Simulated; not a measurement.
Results of RPBE (plane waves, PAW) for chalcopyrite AgAlS₂.

Numerical settings: plane-wave cutoff 520 eV, 8×8×8 k mesh, Fermi–Dirac smearing 0.01 eV, no spin polarisation, scalar-relativistic PAW data made under PBE.

Properties against volume:

Shape and atoms are relaxed at each volume.

| V (Å³/atom) | P (GPa) | direct gap at Γ (eV) | c (Å) | a (Å) |
|---|---|---|---|---|
| 21.612 | 2.47 | 2.057 | 10.410 | 5.764 |
| 22.062 | 1.17 | 1.999 | 10.496 | 5.799 |
| 22.513 | 0.01 | 1.944 | 10.576 | 5.836 |
| 22.963 | -1.02 | 1.893 | 10.653 | 5.873 |
| 23.413 | -1.94 | 1.845 | 10.727 | 5.910 |

A straight line through the gaps at Γ against ln V gives a volume deformation potential dE_g(Γ)/d ln V of -2.6 eV: the gap at Γ widens under compression.

Measured, for comparison: band gap 3.6 eV (temperature not stated, no zero-point or thermal correction, direct or pseudo-direct at Γ; as tabulated in Ghosh et al. (2024), arXiv:2401.16805).

Note: the volume lies 8 % above that of the published cell; the bulk modulus comes from volumes at which shape and atoms were relaxed.

Spin–orbit coupling is not included.
